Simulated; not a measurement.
# SiH3 (doublet): correlated methods under varied settings at distance H1–H2 along a hydrogen transfer = 0.693 Å

What do other methods and options give for SiH3 (doublet) at this geometry, and how long do they take?

Method: the settings change from run to run; program: unnamed code, Gaussian basis.

5 further runs of the same task are left out: 5 that didn't finish.

### Step 1. The geometry

The geometry derives from fragments relaxed apart (PBE0/def2-TZVP) and kept rigid, so it is no stationary point. A hydrogen atom is moved between rigid fragments.

4 atoms, charge 0, spin multiplicity 2.

Atoms are counted from 1 here; the program's logs count them from 0.

Bond lengths: H1–H2 0.693 Å, Si3–H4 1.532 Å.

### Step 2. CASSCF(1,6)/def2-mTZVP

The input, in.yaml:

```yaml
crystal:
  periodic: [false, false, false]
  atoms:
    - {symbol: H, position_ang: [-2.676303, 0.047936, 0.000000]}
    - {symbol: H, position_ang: [-1.983303, 0.047936, 0.000000]}
    - {symbol: Si, position_ang: [0.147697, 0.047936, 0.000000]}
    - {symbol: H, position_ang: [0.544132, -1.431577, 0.000000]}
basis:
  gaussian: {orbitals: def2-mTZVP}
magnetization: {spin_polarized: false, initial_magnetization: 1}
correlation: {active_space: {window: {electrons: 1, orbitals: 6}}}
accuracy: high
```

Command:

```sh
> dft run in.yaml --threads 1 --pin off --events-out ev --progress --plain --max-ram 2393MiB
```

The log of the run:

```text
Functional definition: HF
  name "HF"
  cite "Fock, Z. Phys. 61, 126 (1930) doi:10.1007/BF01340294"
  parent pbe
  exchange = exact_x
  correlation = 0
520 factors; integrals over basis functions are off by at most 4.0e-9 eV
mean field evaluation 1: about -7905.5067 eV, gradient 8.4e0 eV
mean field evaluation 2: about -7905.5049 eV, gradient 8.4e0 eV
mean field evaluation 4: about -7906.0176 eV, gradient 4.5e-1 eV
mean field evaluation 8: about -7906.0190 eV, gradient 4.5e-4 eV
mean field evaluation 16: about -7905.6143 eV, gradient 7.0e-4 eV
mean field evaluation 32: about -7906.0179 eV, gradient 2.2e-1 eV
mean field -7906.01895310 eV, -290.5408376342 hartree, gradient 1.6e-8 eV, S^2 0.750000; 6 other end points of the search recorded, 0 dependent functions left out
reference -7906.01895310 eV, -290.5408376342 hartree; 9, 8 occupied and 22, 23 virtual orbitals, 520 factors
state -7906.01895310 eV, -290.5408376342 hartree
Total energy: -7906.01895310 eV, -290.5408376342 hartree
```

It took 0.51 s on 1 thread of Arm Neoverse V2, shared host.

From the report: 6 determinants; active occupations 1.00, 0.00, 0.00, 0.00, 0.00, 0.00. With so small a space the active step adds no correlation: the energy is the mean field's.

### Step 3. CISDT/6-31G

Edit in.yaml of step 2 so:

```diff
@@ -8,5 +8,4 @@
 basis:
-  gaussian: {orbitals: def2-mTZVP}
+  gaussian: {orbitals: 6-31G}
 magnetization: {spin_polarized: false, initial_magnetization: 1}
-correlation: {active_space: {window: {electrons: 1, orbitals: 6}}}
-accuracy: high
+correlation: {active_space: {ras: {orbitals: [3, 1, 10], electrons: 7, max_holes: 3, max_particles: 3}, fixed_orbitals: true}}
```

The command is unchanged.

The log of the run:

```text
Functional definition: HF
  name "HF"
  cite "Fock, Z. Phys. 61, 126 (1930) doi:10.1007/BF01340294"
  parent pbe
  exchange = exact_x
  correlation = 0
236 factors; integrals over basis functions are off by at most 1.0e-3 eV
mean field evaluation 1: about -7904.7264 eV, gradient 7.4e0 eV
mean field evaluation 2: about -7904.7250 eV, gradient 7.4e0 eV
mean field evaluation 4: about -7905.0963 eV, gradient 2.8e-1 eV
mean field evaluation 8: about -7905.0972 eV, gradient 1.1e-6 eV
mean field evaluation 16: about -7904.6788 eV, gradient 5.0e-6 eV
mean field evaluation 32: about -7904.6798 eV, gradient 2.9e-4 eV
mean field -7905.09723133 eV, -290.5069649840 hartree, gradient 8.9e-7 eV, S^2 0.750000; 6 other end points of the search recorded, 0 dependent functions left out
reference -7905.09723133 eV, -290.5069649840 hartree; 9, 8 occupied and 10, 11 virtual orbitals, 236 factors
state -7906.99439731 eV, -290.5766845478 hartree
Total energy: -7906.99439731 eV, -290.5766845478 hartree
```

Run time: 0.42 s. Hardware: 1 thread of Arm Neoverse V2, shared host.

From the report: 13,712 determinants.

### Step 4. BCCD on UHF/def2-mTZVP

The input, in.yaml:

```yaml
crystal:
  periodic: [false, false, false]
  atoms:
    - {symbol: H, position_ang: [-2.676303, 0.047936, 0.000000]}
    - {symbol: H, position_ang: [-1.983303, 0.047936, 0.000000]}
    - {symbol: Si, position_ang: [0.147697, 0.047936, 0.000000]}
    - {symbol: H, position_ang: [0.544132, -1.431577, 0.000000]}
basis:
  gaussian: {orbitals: def2-mTZVP}
magnetization: {spin_polarized: true, initial_magnetization: 1}
correlation: {method: bccd, electrons: all}
```

Launched as before.

The log of the run:

```text
Functional definition: HF
  name "HF"
  cite "Fock, Z. Phys. 61, 126 (1930) doi:10.1007/BF01340294"
  parent pbe
  exchange = exact_x
  correlation = 0
292 factors; integrals over basis functions are off by at most 1.8e-3 eV
mean field evaluation 1: about -7905.5333 eV, gradient 6.5e0 eV
mean field evaluation 2: about -7905.5308 eV, gradient 6.5e0 eV
mean field evaluation 4: about -7906.1046 eV, gradient 4.6e-1 eV
mean field evaluation 8: about -7906.1089 eV, gradient 3.8e-3 eV
mean field evaluation 16: about -7905.1402 eV, gradient 5.8e0 eV
mean field evaluation 32: about -7905.8149 eV, gradient 2.9e0 eV
mean field evaluation 64: about -7905.7234 eV, gradient 1.3e-2 eV
mean field evaluation 96: about -7903.5521 eV, gradient 5.0e-4 eV
mean field evaluation 128: about -7903.5520 eV, gradient 4.1e-2 eV
mean field evaluation 160: about -7902.6118 eV, gradient 2.6e0 eV
mean field evaluation 192: about -7903.5368 eV, gradient 6.4e-1 eV
mean field evaluation 224: about -7903.4886 eV, gradient 9.1e-3 eV
mean field -7906.10894241 eV, -290.5441446805 hartree, gradient 1.8e-6 eV, S^2 0.762638; 12 other end points of the search recorded, 0 dependent functions left out
determinant -7906.10894241 eV, -290.5441446805 hartree, with singles and doubles -7909.75920919 eV, -290.6782895104 hartree
determinant -7905.72342397 eV, -290.5299771392 hartree, with singles and doubles -7909.39286158 eV, -290.6648264840 hartree
determinant -7903.55211452 eV, -290.4501829886 hartree, with singles and doubles -7907.29874594 eV, -290.5878691537 hartree
determinant -7903.52353448 eV, -290.4491326916 hartree, with singles and doubles -7907.29950870 eV, -290.5878971845 hartree
determinant -7903.48858557 eV, -290.4478483427 hartree, with singles and doubles -7907.15133958 eV, -290.5824520701 hartree
determinant -7902.73567938 eV, -290.4201795507 hartree, with singles and doubles -7906.38372326 eV, -290.5542426904 hartree
determinant -7906.10894241 eV, -290.5441446805 hartree, with singles and doubles -7909.75919711 eV, -290.6782890665 hartree
determinant -7905.72342397 eV, -290.5299771392 hartree, with singles and doubles -7909.39287556 eV, -290.6648269979 hartree
reference -7906.10894241 eV, -290.5441446805 hartree; 9, 8 occupied and 22, 23 virtual orbitals, 292 factors
second order -2.92074851 eV of doubles, -0.00000000 eV of singles
cycle   1  -3.64848050 eV  change    1.8e-3 eV  update   2.8e-3
cycle   2  -3.64690579 eV  change    1.6e-3 eV  update   9.3e-4
cycle   3  -3.64650278 eV  change    4.0e-4 eV  update   5.0e-4
cycle   4  -3.64672662 eV  change   -2.2e-4 eV  update   2.5e-4
cycle   5  -3.64674449 eV  change   -1.8e-5 eV  update   1.4e-4
cycle   6  -3.64672970 eV  change    1.5e-5 eV  update   8.8e-5
cycle   7  -3.64672126 eV  change    8.4e-6 eV  update   4.5e-5
cycle   8  -3.64672163 eV  change   -3.7e-7 eV  update   2.1e-5
Total energy: -7909.75566404 eV, -290.6781592286 hartree
```

Wall time 2.6 s (1 thread of Arm Neoverse V2, shared host).

From the report: ⟨S²⟩ of the determinant 0.763 (pure doublet: 0.75); correlation -3.6467 eV; largest double amplitude 0.07.

### Step 5. BCCD on ROHF/6-31G

Edit in.yaml of step 4 so:

```diff
@@ -8,4 +8,5 @@
 basis:
-  gaussian: {orbitals: def2-mTZVP}
-magnetization: {spin_polarized: true, initial_magnetization: 1}
-correlation: {method: bccd, electrons: all}
+  gaussian: {orbitals: 6-31G, point_charges: [{charge: -1.00, position_ang: [4.945, 0.978, -0.799]}]}
+magnetization: {spin_polarized: false, initial_magnetization: 1}
+correlation: {method: bccd, electrons: outside_noble_gas}
+output: {forces: true}
```

The command is unchanged.

The log of the run:

```text
Functional definition: HF
  name "HF"
  cite "Fock, Z. Phys. 61, 126 (1930) doi:10.1007/BF01340294"
  parent pbe
  exchange = exact_x
  correlation = 0
236 factors; integrals over basis functions are off by at most 1.0e-3 eV
mean field evaluation 1: about -7904.8481 eV, gradient 7.2e0 eV
mean field evaluation 2: about -7904.8466 eV, gradient 7.2e0 eV
mean field evaluation 4: about -7905.2055 eV, gradient 2.8e-1 eV
mean field evaluation 8: about -7905.2065 eV, gradient 2.6e-6 eV
mean field evaluation 16: about -7904.9213 eV, gradient 1.2e0 eV
mean field evaluation 32: about -7904.6488 eV, gradient 2.7e-2 eV
mean field evaluation 64: about -7901.7927 eV, gradient 1.6e0 eV
mean field -7905.20646709 eV, -290.5109793240 hartree, gradient 8.5e-7 eV, S^2 0.750000; 6 other end points of the search recorded, 0 dependent functions left out
mean field evaluation 96: about -7905.1894 eV, gradient 4.8e-1 eV
determinant -7905.20646709 eV, -290.5109793240 hartree, with singles and doubles -7907.14526924 eV, -290.5822289892 hartree
determinant -7904.64883370 eV, -290.4904866750 hartree, with singles and doubles -7906.60640034 eV, -290.5624259222 hartree
determinant -7901.83791882 eV, -290.3871874585 hartree, with singles and doubles -7903.86507502 eV, -290.4616840748 hartree
determinant -7905.20646709 eV, -290.5109793240 hartree, with singles and doubles -7907.14525150 eV, -290.5822283370 hartree
determinant -7904.64883370 eV, -290.4904866750 hartree, with singles and doubles -7906.60654377 eV, -290.5624311932 hartree
5 core orbitals not correlated: weight in the atoms' cores, before any rotation towards them, 1.000 or more for the frozen orbitals, at most 0.000 for the correlated occupied ones
reference -7905.20646709 eV, -290.5109793240 hartree; 4, 3 occupied and 10, 11 virtual orbitals, 236 factors
second order -1.32912538 eV of doubles, -0.01905363 eV of singles
cycle   1  -1.93937657 eV  change   -5.9e-4 eV  update   1.2e-3
cycle   2  -1.93884462 eV  change    5.3e-4 eV  update   5.5e-4
cycle   3  -1.93869315 eV  change    1.5e-4 eV  update   2.8e-4
cycle   4  -1.93874380 eV  change   -5.1e-5 eV  update   1.4e-4
cycle   5  -1.93876341 eV  change   -2.0e-5 eV  update   8.7e-5
cycle   6  -1.93875804 eV  change    5.4e-6 eV  update   5.6e-5
cycle   7  -1.93875514 eV  change    2.9e-6 eV  update   2.8e-5
cycle   8  -1.93875271 eV  change    2.4e-6 eV  update   1.3e-5
cycle   9  -1.93875001 eV  change    2.7e-6 eV  update   6.8e-6
cycle  10  -1.93874988 eV  change    1.3e-7 eV  update   3.4e-6
cycle  11  -1.93875067 eV  change   -7.9e-7 eV  update   1.9e-6
cycle  12  -1.93875110 eV  change   -4.4e-7 eV  update   1.4e-6
cycle  13  -1.93875076 eV  change    3.4e-7 eV  update   1.2e-6
cycle  14  -1.93875037 eV  change    4.0e-7 eV  update   8.8e-7
cycle  15  -1.93875059 eV  change   -2.2e-7 eV  update   4.5e-7
cycle  16  -1.93875078 eV  change   -1.9e-7 eV  update   1.9e-7
the calculation of the forces begins
Total energy: -7907.14521786 eV, -290.5822271009 hartree
Atom 0 at    -2.676303     0.047936     0.000000 Å, force    -2.514554    -0.164710     0.015327 eV/Å
Atom 1 at    -1.983303     0.047936     0.000000 Å, force     1.739154     0.074193    -0.005583 eV/Å
Atom 2 at     0.147697     0.047936     0.000000 Å, force     0.796248     0.959579    -0.027188 eV/Å
Atom 3 at     0.544132    -1.431577     0.000000 Å, force     0.059171    -0.840779    -0.002646 eV/Å
Dipole moment:     0.037810    -0.068434    -0.023981 e Å
```

Run time: 0.6 s. Hardware: 1 thread of Arm Neoverse V2, shared host.

From the report: correlation -1.9388 eV; largest double amplitude 0.08.

### Step 6. MP2 on ROHF/6-31G*

Edit in.yaml of step 5 so:

```diff
@@ -8,5 +8,6 @@
 basis:
-  gaussian: {orbitals: 6-31G, point_charges: [{charge: -1.00, position_ang: [4.945, 0.978, -0.799]}]}
+  gaussian: {orbitals: "6-31G*"}
 magnetization: {spin_polarized: false, initial_magnetization: 1}
-correlation: {method: bccd, electrons: outside_noble_gas}
+correlation: {method: mp2, electrons: valence}
+scf: {lower_state_search: full}
 output: {forces: true}
```

The command is unchanged.

The log of the run:

```text
Functional definition: HF
  name "HF"
  cite "Fock, Z. Phys. 61, 126 (1930) doi:10.1007/BF01340294"
  parent pbe
  exchange = exact_x
  correlation = 0
261 factors; integrals over basis functions are off by at most 1.1e-3 eV
mean field evaluation 1: about -7905.0890 eV, gradient 8.0e0 eV
mean field evaluation 2: about -7905.0981 eV, gradient 8.0e0 eV
mean field evaluation 4: about -7905.5157 eV, gradient 3.5e-1 eV
mean field evaluation 8: about -7905.5164 eV, gradient 1.1e-4 eV
mean field evaluation 16: about -7905.0964 eV, gradient 2.6e-4 eV
mean field evaluation 32: about -7905.4809 eV, gradient 6.4e-1 eV
mean field evaluation 64: about -7905.0947 eV, gradient 1.8e-1 eV
mean field evaluation 96: about -7905.0964 eV, gradient 1.4e-5 eV
mean field -7905.51639045 eV, -290.5223687975 hartree, gradient 6.4e-6 eV, S^2 0.750000; 9 other end points of the search recorded, 0 dependent functions left out
mean field evaluation 128: about -7905.6061 eV, gradient 1.5e-1 eV
5 core orbitals not correlated: weight in the atoms' cores, before any rotation towards them, 1.000 or more for the frozen orbitals, at most 0.000 for the correlated occupied ones
reference -7905.51639045 eV, -290.5223687975 hartree; 4, 3 occupied and 16, 17 virtual orbitals, 261 factors
second order -2.00435865 eV of doubles, -0.05495443 eV of singles
the calculation of the forces begins
Total energy: -7907.57570353 eV, -290.5980471574 hartree
Atom 0 at    -2.676303     0.047936     0.000000 Å, force    -2.208229    -0.132424     0.000000 eV/Å
Atom 1 at    -1.983303     0.047936     0.000000 Å, force     1.636805     0.012694     0.000000 eV/Å
Atom 2 at     0.147697     0.047936     0.000000 Å, force     0.804296     0.125724     0.000000 eV/Å
Atom 3 at     0.544132    -1.431577     0.000000 Å, force    -0.232872    -0.005995     0.000000 eV/Å
Dipole moment:    -0.123315    -0.088765    -0.000000 e Å
```

Run time: 0.39 s. Hardware: 1 thread of Arm Neoverse V2, shared host.

### Step 7. CASCI(5,4)/def2-SVP

Edit in.yaml of step 6 so:

```diff
@@ -8,6 +8,5 @@
 basis:
-  gaussian: {orbitals: "6-31G*"}
+  gaussian: {orbitals: def2-SVP}
 magnetization: {spin_polarized: false, initial_magnetization: 1}
-correlation: {method: mp2, electrons: valence}
-scf: {lower_state_search: full}
-output: {forces: true}
+correlation: {active_space: {window: {electrons: 5, orbitals: 4}, fixed_orbitals: true, states: [{multiplicity: 2, weights: [1, 1, 1]}], root: 1}}
+accuracy: high
```

Same command.

The log of the run:

```text
Functional definition: HF
  name "HF"
  cite "Fock, Z. Phys. 61, 126 (1930) doi:10.1007/BF01340294"
  parent pbe
  exchange = exact_x
  correlation = 0
556 factors; integrals over basis functions are off by at most 3.8e-9 eV
mean field evaluation 1: about -7902.9971 eV, gradient 8.2e0 eV
mean field evaluation 2: about -7902.9983 eV, gradient 8.2e0 eV
mean field evaluation 4: about -7903.4385 eV, gradient 3.5e-1 eV
mean field evaluation 8: about -7903.4398 eV, gradient 4.1e-4 eV
mean field evaluation 16: about -7903.0504 eV, gradient 9.5e-3 eV
mean field evaluation 32: about -7903.4062 eV, gradient 7.1e-1 eV
mean field -7903.43975662 eV, -290.4460539120 hartree, gradient 2.8e-8 eV, S^2 0.750000; 6 other end points of the search recorded, 0 dependent functions left out
reference -7903.43975662 eV, -290.4460539120 hartree; 9, 8 occupied and 24, 25 virtual orbitals, 556 factors
state -7903.59466392 eV, -290.4517466501 hartree
state -7902.99088691 eV, -290.4295582542 hartree
state -7899.96994003 eV, -290.3185405041 hartree
Total energy: -7902.99088691 eV, -290.4295582542 hartree
```

Wall time 0.27 s (1 thread of Arm Neoverse V2, shared host).

From the report: 12 determinants; active occupations (of the averaged states) 2.00, 1.65, 0.95, 0.41.

### Step 8. CASSCF(1,3)/STO-3G

The input, in.yaml:

```yaml
crystal:
  periodic: [false, false, false]
  atoms:
    - {symbol: H, position_ang: [-2.676303, 0.047936, 0.000000]}
    - {symbol: H, position_ang: [-1.983303, 0.047936, 0.000000]}
    - {symbol: Si, position_ang: [0.147697, 0.047936, 0.000000]}
    - {symbol: H, position_ang: [0.544132, -1.431577, 0.000000]}
basis:
  gaussian: {orbitals: STO-3G}
magnetization: {spin_polarized: false, initial_magnetization: 1}
correlation: {active_space: {window: {electrons: 1, orbitals: 3}, states: [{multiplicity: 2, weights: [0.5, 1]}]}}
```

The command is unchanged.

The log of the run:

```text
Functional definition: HF
  name "HF"
  cite "Fock, Z. Phys. 61, 126 (1930) doi:10.1007/BF01340294"
  parent pbe
  exchange = exact_x
  correlation = 0
176 factors; integrals over basis functions are off by at most 3.5e-8 eV
mean field evaluation 1: about -7813.8033 eV, gradient 5.3e0 eV
mean field evaluation 2: about -7813.8179 eV, gradient 5.3e0 eV
mean field evaluation 4: about -7814.0596 eV, gradient 1.2e-1 eV
mean field evaluation 8: about -7814.0595 eV, gradient 1.4e-5 eV
mean field evaluation 16: about -7814.1749 eV, gradient 9.1e-1 eV
mean field evaluation 32: about -7814.1191 eV, gradient 7.4e-1 eV
mean field -7814.18406042 eV, -287.1659675762 hartree, gradient 2.0e-6 eV, S^2 0.750000; 6 other end points of the search recorded, 0 dependent functions left out
reference -7814.18406042 eV, -287.1659675762 hartree; 9, 8 occupied and 3, 4 virtual orbitals, 176 factors
state -7814.18095413 eV, -287.1658534221 hartree
state -7814.05864227 eV, -287.1613585442 hartree
Total energy: -7814.09941289 eV, -287.1628568369 hartree
```

Wall time 0.12 s (1 thread of Arm Neoverse V2, shared host).

From the report: 3 determinants; active occupations (of the averaged states) 0.67, 0.33, 0.00.

### Step 9. MRCISD+Q(7,7)/def2-mTZVP

Edit in.yaml of step 8 so:

```diff
@@ -8,4 +8,5 @@
 basis:
-  gaussian: {orbitals: STO-3G}
+  gaussian: {orbitals: def2-mTZVP, point_charges: [{charge: 0.50, position_ang: [3.329, 0.247, -0.925]}]}
 magnetization: {spin_polarized: false, initial_magnetization: 1}
-correlation: {active_space: {window: {electrons: 1, orbitals: 3}, states: [{multiplicity: 2, weights: [0.5, 1]}]}}
+correlation: {method: fic_mrcisd_q, electrons: valence, active_space: {window: {electrons: 7, orbitals: 7}}}
+scf: {lower_state_search: full}
```

Launched as before.

The log of the run:

```text
Functional definition: HF
  name "HF"
  cite "Fock, Z. Phys. 61, 126 (1930) doi:10.1007/BF01340294"
  parent pbe
  exchange = exact_x
  correlation = 0
292 factors; integrals over basis functions are off by at most 1.8e-3 eV
mean field evaluation 1: about -7905.4418 eV, gradient 8.1e0 eV
mean field evaluation 2: about -7905.4393 eV, gradient 8.1e0 eV
mean field evaluation 4: about -7905.9501 eV, gradient 5.4e-1 eV
mean field evaluation 8: about -7905.9736 eV, gradient 2.2e-1 eV
mean field evaluation 16: about -7905.9505 eV, gradient 7.1e-1 eV
mean field evaluation 32: about -7888.1440 eV, gradient 2.2e1 eV
mean field evaluation 64: about -7905.9473 eV, gradient 6.2e-1 eV
mean field -7905.97398343 eV, -290.5391850294 hartree, gradient 2.2e-6 eV, S^2 0.750000; 7 other end points of the search recorded, 0 dependent functions left out
reference -7905.97398343 eV, -290.5391850294 hartree; 9, 8 occupied and 22, 23 virtual orbitals, 292 factors
state -7907.36628004 eV, -290.5903509861 hartree
contracted CI cycle   1: correlation 0.00000000 eV, 0.0000000000 hartree, residual 8.65e0 eV
contracted CI cycle   2: correlation -1.33439401 eV, -0.0490380754 hartree, residual 2.07e0 eV
contracted CI cycle   3: correlation -1.40316788 eV, -0.0515654686 hartree, residual 4.71e-1 eV
contracted CI cycle   4: correlation -1.40696120 eV, -0.0517048705 hartree, residual 1.45e-1 eV
contracted CI cycle   5: correlation -1.40725758 eV, -0.0517157621 hartree, residual 3.90e-2 eV
contracted CI cycle   6: correlation -1.40728086 eV, -0.0517166176 hartree, residual 1.08e-2 eV
contracted CI cycle   7: correlation -1.40728267 eV, -0.0517166841 hartree, residual 2.92e-3 eV
contracted CI cycle   8: correlation -1.40728280 eV, -0.0517166892 hartree, residual 8.55e-4 eV
state -7907.36628004 eV, -290.5903509861 hartree; corrected -7908.82146500 eV, -290.6438280470 hartree
Total energy: -7908.82146500 eV, -290.6438280470 hartree
```

Run time: 2.9 s. Hardware: 1 thread of Arm Neoverse V2, shared host.

From the report: 1,225 determinants; active occupations 1.98, 1.98, 1.94, 1.00, 0.06, 0.03, 0.02.

### Step 10. The runs in one table

| level | correlated | functions | energy (eV) | time |
| --- | --- | --- | --- | --- |
| CASSCF(1,6)/def2-mTZVP |  | 31 | -7906.0190 | 0.51 s |
| CISDT/6-31G | outside noble gas | 19 | -7906.9944 | 0.42 s |
| BCCD on UHF/def2-mTZVP | all | 31 | -7909.7557 | 2.6 s |
| BCCD on ROHF/6-31G (beside a point charge) | outside noble gas | 19 | -7907.1452 | 0.6 s |
| MP2 on ROHF/6-31G* | valence | 25 | -7907.5757 | 0.39 s |
| CASCI(5,4)/def2-SVP (excited root 1 of an average) |  | 33 | -7902.9909 | 0.27 s |
| CASSCF(1,3)/STO-3G (mean of several states) |  | 12 | -7814.0994 | 0.12 s |
| MRCISD+Q(7,7)/def2-mTZVP (beside a point charge) | valence | 31 | -7908.8215 | 2.9 s |

### Step 11. Outcome

```
quantity                                                    value
    runs                                                        8
quickest      CASSCF(1,3)/STO-3G (mean of several states), 0.12 s
 slowest  MRCISD+Q(7,7)/def2-mTZVP (beside a point charge), 2.9 s
```

**Reading.** Total energies in different bases, with other cores or another treatment of relativity can't be set against each other. MRCISD+Q(7,7)/def2-mTZVP (beside a point charge) took 24 times as long as CASSCF(1,3)/STO-3G (mean of several states); the jobs differ in more than the method.
